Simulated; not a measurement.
System: C$_{2}$H, charge 0, doublet. C2H (SMILES [C]#C, doublet).
B3LYP-D3(BJ)/def2-TZVP minimum from the program:
```
C
C 1 1.2000
H 1 1.0642 2 180.00
```
Charge 0, spin multiplicity 2.

Total energies in hartree. UHF or UKS for unpaired electrons; spin-orbit terms are left out. Cores are frozen in correlated methods. No relativity. For partners of very few electrons the exact lower level stands in for a higher one. The UHF reference of C2H ([C]#C, doublet) is spin-contaminated (<S^2> up to 0.36 over the pure value in the sets run).

```csv
species,HF/aug-cc-pVTZ,CCSD(T)/aug-cc-pVTZ,HF/aug-cc-pVQZ,CCSD(T)/aug-cc-pVQZ,CCSDT(Q)/aug-cc-pVTZ
"1: C2H (SMILES [C]#C, doublet)",-76.17800,-76.47106,-76.18246,-76.48873,-76.47362
2: C (triplet),-37.69181,-37.78183,-37.69335,-37.78687,-37.78236
3: H (doublet),-0.49982,-0.49982,-0.49995,-0.49995,-0.49982
```

Q: Work out the enthalpy of formation at 298 K (by atomisation, with harmonic B3LYP-D3(BJ) thermal terms and the atoms' measured values of the G2/97 table; no spin-orbit terms) in kcal/mol: take Hartree-Fock from aug-cc-pVQZ, extrapolate the CCSD(T) correlation energy as X^-3 (X = 3, 4), and add CCSDT(Q) - CCSD(T) in aug-cc-pVTZ. The further terms named in the bracket sum to +0.63981 hartree. 1 hartree = 627.51 kcal/mol.

A: 
Species 1: correlation (64·(-0.30627) - 27·(-0.29306))/37 = -0.31591; step -0.00256; E1 = -76.18246 + (-0.31591) + (-0.00256) = -76.50093
Species 2: correlation (64·(-0.09352) - 27·(-0.09002))/37 = -0.09607; step -0.00053; E2 = -37.69335 + (-0.09607) + (-0.00053) = -37.78995
Species 3: correlation (64·(0.00000) - 27·(0.00000))/37 = 0.00000; step +0.00000; E3 = -0.49995 + (0.00000) + (+0.00000) = -0.49995
+1·E1 -2·E2 -1·E3 +0.63981 = 0.21873 hartree = 137.3 kcal/mol. Measured: 135.1 kcal/mol, 565.3 kJ/mol (G2/97 table in ASE (Curtiss et al.)); atomic spin-orbit terms, which the calculations lack, would raise the computed values. The composite differs from it by +2.2 kcal/mol; core, relativistic and spin-orbit terms are not in it.
